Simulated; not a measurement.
**Ladder of methods for the bulk modulus B0 of rock-salt TiN**

Reference value: 288 GPa (measured, temperature not stated, no zero-point or thermal correction; as tabulated in Krasnenko and Brik (2013), arXiv:1306.3139).

Question: What do LDA, PBE, PBE-D3(BJ), B3LYP (VWN-RPA form), Hartree–Fock give, and how far is each from the reference?

Answer: 
| level (code) | value (GPa) | cell (Å³/atom) | difference (%) |
|---|---|---|---|
| LDA | 320 | 9.08 | +11.1 |
| PBE | 277 | 9.58 | -3.8 |
| PBE-D3(BJ) | 295 | 9.30 | +2.4 |
| B3LYP (VWN-RPA form) | 290 | 9.58 | +0.7 |
| Hartree–Fock | 336 | 9.48 | +16.7 |

The reference's temperature isn't stated, so close values are not ranked against it.

The measured value isn't corrected to a static lattice, so vibrations enter the comparison. A static lattice is as a rule stiffer than a warm one, by over a tenth in soft solids. The crystal itself was run without spin with LDA, PBE, PBE-D3(BJ), B3LYP (VWN-RPA form), Hartree–Fock; a magnetic state was not tried in these runs. B3LYP (VWN-RPA form), Hartree–Fock: the run has no spin polarisation, so it can have missed a magnetic state. Each level is taken at its own relaxed cell. Cutoffs and k meshes differ between the levels. The program's density-functional and Hartree–Fock values are scalar-relativistic unless marked +SOC, with PAW data made under PBE.

Differences are worked out from the printed values.

The program is a code for electronic structure.
